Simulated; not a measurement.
# CH₆OSi: single points with varied inputs, part 2 of 2

Gaussian basis; the settings change from run to run. Earlier steps stand in the parts before.

## Step 7: revPBE0/cc-pVTZ

This run has charge +1, multiplicity 2, D3(BJ) dispersion.

in.yaml reads:

```yaml
crystal:
  periodic: [false, false, false]
  atoms:
    - {symbol: C, position_ang: [-0.777072, 0.630772, -0.595646]}
    - {symbol: Si, position_ang: [0.498592, -0.589117, 0.000995]}
    - {symbol: O, position_ang: [1.307912, -0.058334, 1.339181]}
    - {symbol: H, position_ang: [-1.256097, 0.261532, -1.507174]}
    - {symbol: H, position_ang: [-0.319027, 1.597062, -0.819373]}
    - {symbol: H, position_ang: [-1.560318, 0.788008, 0.150654]}
    - {symbol: H, position_ang: [1.548964, -0.790523, -1.027000]}
    - {symbol: H, position_ang: [-0.173135, -1.891619, 0.281620]}
    - {symbol: H, position_ang: [0.818682, 0.005920, 2.159743]}
basis:
  gaussian: {orbitals: cc-pVTZ}
total_charge: 1
magnetization: {spin_polarized: true, initial_magnetization: 1}
hamiltonian: {xc: {name: revPBE0}, dispersion: d3bj}
output: {forces: true}
```

Launch:

```sh
> dft run in.yaml --threads 2 --pin off --events-out ev --progress --plain --max-ram 32768MiB --backend cpu
```

The program printed, shortened:

```text
Functional definition: revPBE0
  name "revPBE0"
  cite "Zhang & Yang, Phys. Rev. Lett. 80, 890 (1998) doi:10.1103/PhysRevLett.80.890"
  cite "Adamo & Barone, J. Chem. Phys. 110, 6158 (1999) doi:10.1063/1.478522"
  cite "Perdew, Burke & Ernzerhof, Phys. Rev. Lett. 77, 3865 (1996) doi:10.1103/PhysRevLett.77.3865"
[...]
984 factors; their error is unknown
[...]
mean field -11048.90366160 eV, -406.0397203479 hartree, gradient 2.5e-5 eV, S^2 0.760361; 2 other end points of the search recorded, 0 dependent functions left out
[...]
reference -11048.90369680 eV, -406.0397216414 hartree; 17, 16 occupied and 161, 162 virtual orbitals, 984 factors
Total energy: -11049.21750404 eV, -406.0512538448 hartree
Atom 0 at    -0.777072     0.630772    -0.595646 Å, force    -2.305665     2.001986    -0.459955 eV/Å
Atom 1 at     0.498592    -0.589117     0.000995 Å, force     2.183187    -1.413388    -0.808494 eV/Å
Atom 2 at     1.307912    -0.058334     1.339181 Å, force    -0.243882     0.250448    -0.331968 eV/Å
Atom 3 at    -1.256097     0.261532    -1.507174 Å, force     0.382046    -0.640061    -0.008294 eV/Å
Atom 4 at    -0.319027     1.597062    -0.819373 Å, force     0.645132    -0.177385     0.174392 eV/Å
Atom 5 at    -1.560318     0.788008     0.150654 Å, force     0.169845    -0.276562     0.266108 eV/Å
Atom 6 at     1.548964    -0.790523    -1.027000 Å, force    -0.101414     0.270191     0.035475 eV/Å
Atom 7 at    -0.173135    -1.891619     0.281620 Å, force    -0.617302    -0.019858     0.386524 eV/Å
Atom 8 at     0.818682     0.005920     2.159743 Å, force    -0.111947     0.004628     0.746213 eV/Å
Dipole moment:    -0.472724     0.058679     0.074482 e Å
```

Wall time 8.6 s (2 threads, shared host); peak memory 0.42 GiB.

Largest force 3.088 eV/Å, ⟨S²⟩ 0.760.

## Step 8: CAM-B3LYP/cc-pVTZ-DK

Set apart from the defaults: charge -1, multiplicity 2, the search for lower states set to off.

in.yaml, as its differences from that of step 7:

```diff
@@ -13,6 +13,7 @@
 basis:
-  gaussian: {orbitals: cc-pVTZ}
-total_charge: 1
+  gaussian: {orbitals: cc-pVTZ-DK}
+total_charge: -1
 magnetization: {spin_polarized: true, initial_magnetization: 1}
-hamiltonian: {xc: {name: revPBE0}, dispersion: d3bj}
+hamiltonian: {xc: {name: CAM-B3LYP}}
+scf: {lower_state_search: off}
 output: {forces: true}
```

The command is unchanged.

The program printed, shortened:

```text
Functional definition: CAM-B3LYP
  name "CAM-B3LYP"
  cite "Yanai, Tew & Handy, Chem. Phys. Lett. 393, 51 (2004) doi:10.1016/j.cplett.2004.06.011"
  cite "Iikura, Tsuneda, Yanai & Hirao, J. Chem. Phys. 115, 3540 (2001) doi:10.1063/1.1383587"
  cite "Becke, Phys. Rev. A 38, 3098 (1988) doi:10.1103/PhysRevA.38.3098"
  cite "Lee, Yang & Parr, Phys. Rev. B 37, 785 (1988) doi:10.1103/PhysRevB.37.785"
  cite "Vosko, Wilk & Nusair, Can. J. Phys. 58, 1200 (1980) doi:10.1139/p80-159"
[...]
  # Exact exchange under (alpha + beta erf(omega r))/r, Becke's under what is left of 1/r.
[...]
977 factors; their error is unknown
255 factors; integrals over basis functions are off by at most 1.5e-5 eV
[...]
mean field -11077.40711400 eV, -407.0872029033 hartree, gradient 5.6e-6 eV, S^2 0.751224; 0 other end points of the search recorded, 0 dependent functions left out
[...]
Atom 0 at    -0.777072     0.630772    -0.595646 Å, force    -0.372458     0.133710    -0.441029 eV/Å
Atom 1 at     0.498592    -0.589117     0.000995 Å, force    -0.255261    -0.012487     1.080006 eV/Å
Atom 2 at     1.307912    -0.058334     1.339181 Å, force     1.869925    -0.058939    -1.472752 eV/Å
Atom 3 at    -1.256097     0.261532    -1.507174 Å, force    -0.245660     0.051478    -0.402497 eV/Å
Atom 4 at    -0.319027     1.597062    -0.819373 Å, force    -0.054260    -0.053911     0.110837 eV/Å
Atom 5 at    -1.560318     0.788008     0.150654 Å, force     0.293137    -0.034968     0.034991 eV/Å
Atom 6 at     1.548964    -0.790523    -1.027000 Å, force     0.088652     0.054893    -0.134111 eV/Å
Atom 7 at    -0.173135    -1.891619     0.281620 Å, force    -0.069150    -0.100973    -0.200071 eV/Å
Atom 8 at     0.818682     0.005920     2.159743 Å, force    -1.254925     0.021196     1.424624 eV/Å
Dipole moment:    -0.132888    -0.023234    -0.619406 e Å
Checks for a lower state left out: stability, starts, cluster_reference, orbital_swaps, neighbouring_geometries, increment
```

Wall time 13 s (2 threads, shared host); peak memory 0.45 GiB.

Largest force 2.381 eV/Å, ⟨S²⟩ 0.751.

## Step 9: revPBE0/ANO-RCC-VTZP

Options: atoms shaken by 0.08 Å, relativity set to none.

in.yaml reads:

```yaml
crystal:
  periodic: [false, false, false]
  atoms:
    - {symbol: C, position_ang: [-0.782198, 0.583793, -0.686947]}
    - {symbol: Si, position_ang: [0.795319, -0.595981, 0.019556]}
    - {symbol: O, position_ang: [1.209884, 0.049885, 1.295356]}
    - {symbol: H, position_ang: [-1.308198, 0.186621, -1.511883]}
    - {symbol: H, position_ang: [-0.398615, 1.551319, -0.661411]}
    - {symbol: H, position_ang: [-1.480205, 0.797319, 0.235923]}
    - {symbol: H, position_ang: [1.605309, -0.802964, -0.902371]}
    - {symbol: H, position_ang: [-0.274762, -1.794758, 0.229139]}
    - {symbol: H, position_ang: [0.810608, 0.008094, 2.104810]}
basis:
  gaussian: {orbitals: ANO-RCC-VTZP}
hamiltonian: {xc: {name: revPBE0}, pseudopotentials: {relativity: none}}
output: {forces: true}
```

Same command.

The program printed, shortened:

```text
Functional definition: revPBE0
  name "revPBE0"
  cite "Zhang & Yang, Phys. Rev. Lett. 80, 890 (1998) doi:10.1103/PhysRevLett.80.890"
  cite "Adamo & Barone, J. Chem. Phys. 110, 6158 (1999) doi:10.1063/1.478522"
  cite "Perdew, Burke & Ernzerhof, Phys. Rev. Lett. 77, 3865 (1996) doi:10.1103/PhysRevLett.77.3865"
[...]
1156 factors; their error is unknown
[...]
mean field -11053.48803005 eV, -406.2081927809 hartree, gradient 6.5e-5 eV, S^2 0.000000; 0 other end points of the search recorded, 0 dependent functions left out
[...]
reference -11053.48809218 eV, -406.2081950641 hartree; 17, 17 occupied and 161, 161 virtual orbitals, 1156 factors
WARN: the results are in doubt because the basis set is contracted for relativity, which is off
Total energy: -11053.48809218 eV, -406.2081950641 hartree
Atom 0 at    -0.782198     0.583793    -0.686947 Å, force     0.971540    -1.307517     4.282754 eV/Å
Atom 1 at     0.795319    -0.595981     0.019556 Å, force   -12.197944    -1.567187    -1.587881 eV/Å
Atom 2 at     1.209884     0.049885     1.295356 Å, force     4.338499     2.979531     3.521569 eV/Å
Atom 3 at    -1.308198     0.186621    -1.511883 Å, force    -0.522323     0.082115    -1.012239 eV/Å
Atom 4 at    -0.398615     1.551319    -0.661411 Å, force     0.808184     2.019518    -1.499088 eV/Å
Atom 5 at    -1.480205     0.797319     0.235923 Å, force     0.782355    -1.357236    -1.494958 eV/Å
Atom 6 at     1.605309    -0.802964    -0.902371 Å, force     5.366603    -1.206054    -5.046914 eV/Å
Atom 7 at    -0.274762    -1.794758     0.229139 Å, force     1.771692     0.458032     0.035508 eV/Å
Atom 8 at     0.810608     0.008094     2.104810 Å, force    -1.318605    -0.101202     2.801248 eV/Å
Dipole moment:     0.169395     0.006683     0.279276 e Å
In doubt: the basis set is contracted for relativity, which is off
```

Run time: 10 s. Hardware: 2 threads, shared host; peak memory 0.47 GiB.

Largest force 12.400 eV/Å, dipole 1.57 D. The log holds a warning on this run.

## Step 10: B3LYP5/6-31++G**

Set apart from the defaults: atoms shaken by 0.15 Å, a grid of angular degree 11.

in.yaml reads:

```yaml
crystal:
  periodic: [false, false, false]
  atoms:
    - {symbol: C, position_ang: [-0.827869, 0.511041, -0.788650]}
    - {symbol: Si, position_ang: [0.504003, -0.584604, -0.039563]}
    - {symbol: O, position_ang: [1.133492, 0.091368, 1.143491]}
    - {symbol: H, position_ang: [-1.002802, 0.271619, -1.375409]}
    - {symbol: H, position_ang: [-0.298581, 1.571766, -0.654643]}
    - {symbol: H, position_ang: [-1.364855, 0.426202, 0.134878]}
    - {symbol: H, position_ang: [1.655750, -0.671166, -1.053577]}
    - {symbol: H, position_ang: [-0.059006, -1.902361, 0.234677]}
    - {symbol: H, position_ang: [0.708033, -0.230372, 2.162036]}
basis:
  gaussian: {orbitals: "6-31++G**", final_grid: {core_spheres: 5, valence_spheres: 4, degree: 11}}
hamiltonian: {xc: {name: B3LYP5}}
output: {forces: true}
```

The command is unchanged.

The program printed, shortened:

```text
Functional definition: B3LYP5
  name "B3LYP5"
  cite "Stephens, Devlin, Chabalowski & Frisch, J. Phys. Chem. 98, 11623 (1994) doi:10.1021/j100096a001"
  cite "Becke, Phys. Rev. A 38, 3098 (1988) doi:10.1103/PhysRevA.38.3098"
  cite "Lee, Yang & Parr, Phys. Rev. B 37, 785 (1988) doi:10.1103/PhysRevB.37.785"
  cite "Vosko, Wilk & Nusair, Can. J. Phys. 58, 1200 (1980) doi:10.1139/p80-159"
[...]
863 factors; integrals over basis functions are off by at most 1.0e-3 eV
[...]
mean field -11047.29516900 eV, -405.9806093350 hartree, gradient 4.9e-5 eV, S^2 0.000000; 0 other end points of the search recorded, 0 dependent functions left out
[...]
reference -11047.29546735 eV, -405.9806202994 hartree; 17, 17 occupied and 80, 80 virtual orbitals, 863 factors
Total energy: -11047.29546735 eV, -405.9806202994 hartree
Atom 0 at    -0.827869     0.511041    -0.788650 Å, force    20.382136    24.454729    57.944196 eV/Å
Atom 1 at     0.504003    -0.584604    -0.039563 Å, force    -1.510386    -2.748115    -8.176770 eV/Å
Atom 2 at     1.133492     0.091368     1.143491 Å, force     1.000509     1.716755    11.761836 eV/Å
Atom 3 at    -1.002802     0.271619    -1.375409 Å, force   -18.094102   -22.238417   -56.345195 eV/Å
Atom 4 at    -0.298581     1.571766    -0.654643 Å, force    -1.380220    -2.272836    -1.040887 eV/Å
Atom 5 at    -1.364855     0.426202     0.134878 Å, force    -1.864394     0.270149    -0.201920 eV/Å
Atom 6 at     1.655750    -0.671166    -1.053577 Å, force    -0.483957    -0.302953     0.386580 eV/Å
Atom 7 at    -0.059006    -1.902361     0.234677 Å, force    -0.173917    -0.599737     0.228960 eV/Å
Atom 8 at     0.708033    -0.230372     2.162036 Å, force     2.124332     1.720424    -4.556800 eV/Å
Dipole moment:    -0.235919    -0.125304     0.399919 e Å
```

Run time: 1.8 s. Hardware: 2 threads, shared host.

Largest force 66.114 eV/Å, dipole 2.31 D.

## Step 11: All runs side by side

```csv
level,charge,multiplicity,geometry,functions,energy (eV),time
CCSD(T)/def2-mTZVP,0,1,scaled,83,-11038.036,4.4 s
B97M-V/STO-3G,0,1,relaxed,25,-10926.349,1.5 s
wB97M-V/6-31G*,0,3,relaxed,61,-11050.225,4.3 s
PBE-QIDH/6-31++G**,1,2,relaxed,97,-11038.862,58 s
B2GP-PLYP/6-31G,-1,2,relaxed,43,-11043.871,4.3 s
revPBE0/cc-pVTZ,1,2,relaxed,178,-11049.218,8.6 s
CAM-B3LYP/cc-pVTZ-DK,-1,2,relaxed,178,-11077.407,13 s
revPBE0/ANO-RCC-VTZP,0,1,shaken,178,-11053.488,10 s
B3LYP5/6-31++G**,0,1,shaken,97,-11047.295,1.8 s
```

## Step 12: Summary of results

The summary covers parts 1 to 2.

| quantity | value |
| --- | --- |
| runs | 9 |
| quickest | B97M-V/STO-3G, 1.5 s |
| slowest | PBE-QIDH/6-31++G**, 58 s |

The runs differ in state or geometry as well as level, so their energies can't be set against each other. PBE-QIDH/6-31++G** took 39 times as long as B97M-V/STO-3G. The jobs differ in tasks and options as well as level.
